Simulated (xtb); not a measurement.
xtb input (GFN1-xTB):

```bash
xtb mol.xyz --gfn 1 --sp --chrg 0 --uhf 1
```
mol.xyz:
```
5

C      0.00521638    -0.17027709    -0.33328643
C     -0.01052946     0.18692732     0.99931659
F      1.10857734    -0.14681244    -1.04645536
F     -1.08739666    -0.18149448    -1.06310615
N     -0.02267823     0.40783727     2.14141037
```

Output:

```
-----------------------------------------------------------
     |                   =====================                   |
     |                           x T B                           |
     |                   =====================                   |
     |                         S. Grimme                         |
     |          Mulliken Center for Theoretical Chemistry        |
     |                    University of Bonn                     |
      -----------------------------------------------------------

   xtb is free software: you can redistribute it and/or modify it under
   the terms of the GNU Lesser General Public License as published by
   the Free Software Foundation, either version 3 of the License, or
   (at your option) any later version.

   xtb is distributed in the hope that it will be useful,
   but WITHOUT ANY WARRANTY; without even the implied warranty of
   MERCHANTABILITY or FITNESS FOR A PARTICULAR PURPOSE.  See the
   GNU Lesser General Public License for more details.

   Cite this work as:
   * C. Bannwarth, E. Caldeweyher, S. Ehlert, A. Hansen, P. Pracht,
     J. Seibert, S. Spicher, S. Grimme, WIREs Comput. Mol. Sci., 2020, 11,
     e01493. DOI: 10.1002/wcms.1493

   for GFN2-xTB:
   * C. Bannwarth, S. Ehlert and S. Grimme., J. Chem. Theory Comput., 2019,
     15, 1652-1671. DOI: 10.1021/acs.jctc.8b01176
   for GFN1-xTB:
   * S. Grimme, C. Bannwarth, P. Shushkov, J. Chem. Theory Comput., 2017,
     13, 1989-2009. DOI: 10.1021/acs.jctc.7b00118
   for GFN0-xTB:
   * P. Pracht, E. Caldeweyher, S. Ehlert, S. Grimme, ChemRxiv, 2019, preprint.
     DOI: 10.26434/chemrxiv.8326202.v1
   for GFN-FF:
   * S. Spicher and S. Grimme, Angew. Chem. Int. Ed., 2020, 59, 15665-15673.
     DOI: 10.1002/anie.202004239

   for ALPB and GBSA implicit solvation:
   * S. Ehlert, M. Stahn, S. Spicher, S. Grimme, J. Chem. Theory Comput.,
     2021, 17, 4250-4261. DOI: 10.1021/acs.jctc.1c00471

   for ddCOSMO and CPCM-X implicit solvation:
   * M. Stahn, S. Ehlert, S. Grimme, J. Phys. Chem. A,
     2023, XX, XXXX-XXXX. DOI: 10.1021/acs.jpca.3c04382

   for DFT-D4:
   * E. Caldeweyher, C. Bannwarth and S. Grimme, J. Chem. Phys., 2017,
     147, 034112. DOI: 10.1063/1.4993215
   * E. Caldeweyher, S. Ehlert, A. Hansen, H. Neugebauer, S. Spicher,
     C. Bannwarth and S. Grimme, J. Chem. Phys., 2019, 150, 154122.
     DOI: 10.1063/1.5090222
   * E. Caldeweyher, J.-M. Mewes, S. Ehlert and S. Grimme, Phys. Chem. Chem. Phys.
     2020, 22, 8499-8512. DOI: 10.1039/D0CP00502A

   for sTDA-xTB:
   * S. Grimme and C. Bannwarth, J. Chem. Phys., 2016, 145, 054103.
     DOI: 10.1063/1.4959605

   in the mass-spec context:
   * V. Asgeirsson, C. Bauer and S. Grimme, Chem. Sci., 2017, 8, 4879.
     DOI: 10.1039/c7sc00601b
   * J. Koopman and S. Grimme, ACS Omega 2019, 4, 12, 15120-15133.
     DOI: 10.1021/acsomega.9b02011

   for metadynamics refer to:
   * S. Grimme, J. Chem. Theory Comput., 2019, 155, 2847-2862
     DOI: 10.1021/acs.jctc.9b00143

   for SPH calculations refer to:
   * S. Spicher and S. Grimme, J. Chem. Theory Comput., 2021, 17, 1701-1714
     DOI: 10.1021/acs.jctc.0c01306

   for ONIOM refer to:
   * C. Plett, A. Katbashev, S. Ehlert, S. Grimme, M. Bursch,
     Phys. Chem. Chem. Phys., 2023, 25, 17860-17868. DOI: 10.1039/D3CP02178E

   for DIPRO refer to:
   * J. Kohn, N. Gildemeister, S. Grimme, D. Fazzi, A. Hansen,
     J. Chem. Phys., 2023, just accepted.

   for PTB refer to:
   * S. Grimme, M. Mueller, A. Hansen, J. Chem. Phys., 2023, 158, 124111.
     DOI: 10.1063/5.0137838

   with help from (in alphabetical order)
   P. Atkinson, C. Bannwarth, F. Bohle, G. Brandenburg, E. Caldeweyher
   M. Checinski, S. Dohm, S. Ehlert, S. Ehrlich, I. Gerasimov, C. Hölzer
   A. Katbashev, J. Kohn, J. Koopman, C. Lavigne, S. Lehtola, F. März, M. Müller,
   F. Musil, H. Neugebauer, J. Pisarek, C. Plett, P. Pracht, F. Pultar,
   J. Seibert, P. Shushkov, S. Spicher, M. Stahn, M. Steiner, T. Strunk,
   J. Stückrath, T. Rose, and J. Unsleber

   ID    Z sym.   atoms
    1    6 C      1, 2
    2    9 F      3, 4
    3    7 N      5

           -------------------------------------------------
          |                Calculation Setup                |
           -------------------------------------------------

           -------------------------------------------------
          |                 G F N 1 - x T B                 |
           -------------------------------------------------

        Reference                      10.1021/acs.jctc.7b00118
      * Hamiltonian:
        H0-scaling (s, p, d)           1.850000    2.250000    2.000000
        zeta-weighting                 0.000000
      * Dispersion:
        s8                             2.400000
        a1                             0.630000
        a2                             5.000000
        s9                             0.000000
      * Repulsion:
        kExp                           1.500000
        rExp                           1.000000
      * Coulomb:
        alpha                          2.000000
        third order                    atomic
        anisotropic                    false
      * Halogen bond correction:
        rad-scale                      1.300000
        damping                        0.440000

          ...................................................
          :                      SETUP                      :
          :.................................................:
          :  # basis functions                  20          :
          :  # atomic orbitals                  20          :
          :  # shells                           10          :
          :  # electrons                        27          :
          :  # halogen bonds                     0          :
          :  max. iterations                   250          :
          :  Hamiltonian                  GFN1-xTB          :
          :  restarted?                      false          :
          :  GBSA solvation                  false          :
          :  PC potential                    false          :
          :  electronic temp.          300.0000000     K    :
          :  accuracy                    1.0000000          :
          :  -> integral cutoff          0.2500000E+02      :
          :  -> integral neglect         0.1000000E-07      :
          :  -> SCF convergence          0.1000000E-05 Eh   :
          :  -> wf. convergence          0.2000000E-04 e    :
          :  Broyden damping             0.4000000          :
          :  net charge                          0          :
          :  unpaired electrons                  1          :
          ...................................................

 iter      E             dE          RMSdq      gap      omega  full diag
   1    -17.6959823 -0.176960E+02  0.841E+00    2.72       0.0  T
   2    -17.7238161 -0.278337E-01  0.515E+00    3.48       1.0  T
   3    -17.7137228  0.100933E-01  0.190E+00    2.83       1.0  T
   4    -17.7268940 -0.131712E-01  0.568E-01    3.22       1.0  T
   5    -17.7279486 -0.105463E-02  0.236E-02    3.22       1.9  T
   6    -17.7279519 -0.328760E-05  0.213E-03    3.21      21.0  T
   7    -17.7279519 -0.168639E-07  0.902E-04    3.21      49.6  T
   8    -17.7279519 -0.250030E-08  0.288E-05    3.21    1553.6  T
   9    -17.7279519 -0.511946E-11  0.402E-08    3.21  100000.0  T

   *** convergence criteria satisfied after 9 iterations ***

         #    Occupation            Energy/Eh            Energy/eV
      -------------------------------------------------------------
         1        2.0000           -0.9316895             -25.3526
       ...           ...                  ...                  ...
         8        2.0000           -0.6097479             -16.5921
         9        2.0000           -0.5997953             -16.3213
        10        2.0000           -0.5990148             -16.3000
        11        2.0000           -0.5474143             -14.8959
        12        2.0000           -0.5378099             -14.6346
        13        2.0000           -0.5293656             -14.4048
        14        1.0000           -0.4083118             -11.1107 (HOMO)
        15                         -0.2902116              -7.8971 (LUMO)
        16                         -0.2218065              -6.0357
        17                         -0.0594754              -1.6184
        18                          0.1047188               2.8495
        19                          0.2268105               6.1718
        20                          1.2283653              33.4255
      -------------------------------------------------------------
                  HL-Gap            0.1181002 Eh            3.2137 eV
             Fermi-level           -0.4090502 Eh          -11.1308 eV

 SCC (total)                   0 d,  0 h,  0 min,  0.003 sec
 SCC setup                      ...        0 min,  0.000 sec (  4.304%)
 Dispersion                     ...        0 min,  0.000 sec (  1.317%)
 classical contributions        ...        0 min,  0.000 sec (  1.005%)
 integral evaluation            ...        0 min,  0.001 sec ( 19.335%)
 iterations                     ...        0 min,  0.001 sec ( 39.498%)
 molecular gradient             ...        0 min,  0.001 sec ( 29.389%)
 printout                       ...        0 min,  0.000 sec (  4.827%)

         :::::::::::::::::::::::::::::::::::::::::::::::::::::
         ::                     SUMMARY                     ::
         :::::::::::::::::::::::::::::::::::::::::::::::::::::
         :: total energy             -17.586070084359 Eh    ::
         :: gradient norm              0.014043521500 Eh/a0 ::
         :: HOMO-LUMO gap              3.213671112238 eV    ::
         ::.................................................::
         :: SCC energy               -17.727951934244 Eh    ::
         :: -> electrostatic           0.040246672657 Eh    ::
         :: repulsion energy           0.142929915484 Eh    ::
         :: dispersion energy         -0.001048065600 Eh    ::
         :: halogen bond corr.         0.000000000000 Eh    ::
         :: add. restraining           0.000000000000 Eh    ::
         :: total charge               0.000000000000 e     ::
         :::::::::::::::::::::::::::::::::::::::::::::::::::::

           -------------------------------------------------
          |                Property Printout                |
           -------------------------------------------------

    * Orbital Energies and Occupations

         #    Occupation            Energy/Eh            Energy/eV
      -------------------------------------------------------------
         1        2.0000           -0.9316895             -25.3526
         2        2.0000           -0.9314124             -25.3450
         3        2.0000           -0.7864204             -21.3996
         4        2.0000           -0.7266157             -19.7722
         5        2.0000           -0.6805968             -18.5200
         6        2.0000           -0.6639053             -18.0658
         7        2.0000           -0.6598588             -17.9557
         8        2.0000           -0.6097479             -16.5921
         9        2.0000           -0.5997953             -16.3213
        10        2.0000           -0.5990148             -16.3000
        11        2.0000           -0.5474143             -14.8959
        12        2.0000           -0.5378099             -14.6346
        13        2.0000           -0.5293656             -14.4048
        14        1.0000           -0.4083118             -11.1107 (HOMO)
        15                         -0.2902116              -7.8971 (LUMO)
        16                         -0.2218065              -6.0357
        17                         -0.0594754              -1.6184
        18                          0.1047188               2.8495
Note: The following floating-point exceptions are signalling: IEEE_DENORMAL
normal termination of xtb
        19                          0.2268105               6.1718
        20                          1.2283653              33.4255
      -------------------------------------------------------------
                  HL-Gap            0.1181002 Eh            3.2137 eV
             Fermi-level           -0.4090502 Eh          -11.1308 eV

  Mulliken/CM5 charges         n(s)   n(p)   n(d)
     1C     0.43601  0.47985   0.992  2.572  0.000
     2C     0.17156  0.29043   1.029  2.800  0.000
     3F    -0.18845 -0.20974   1.817  5.372  0.000
     4F    -0.18845 -0.20974   1.817  5.372  0.000
     5N    -0.23066 -0.35080   1.677  3.554  0.000

Wiberg/Mayer (AO) data.
largest (>0.10) Wiberg bond orders for each atom

 ---------------------------------------------------------------------------
     #   Z sym  total        # sym  WBO       # sym  WBO       # sym  WBO
 ---------------------------------------------------------------------------
     1   6 C    3.503 --     2 C    1.254     4 F    1.032     3 F    1.032
                             5 N    0.184
     2   6 C    3.972 --     5 N    2.651     1 C    1.254
     3   9 F    1.172 --     1 C    1.032
     4   9 F    1.172 --     1 C    1.032
     5   7 N    2.926 --     2 C    2.651     1 C    0.184
 ---------------------------------------------------------------------------

Topologies differ in total number of bonds
Writing topology from bond orders to xtbtopo.mol

 dipole moment from electron density (au)
     X       Y       Z
   0.0082  -0.2160  -0.6366  total (Debye):    1.709

           -------------------------------------------------
          | TOTAL ENERGY              -17.586070084359 Eh   |
          | GRADIENT NORM               0.014043521500 Eh/α |
          | HOMO-LUMO GAP               3.213671112238 eV   |
           -------------------------------------------------

------------------------------------------------------------------------
------------------------------------------------------------------------
 total:
 SCF:
```
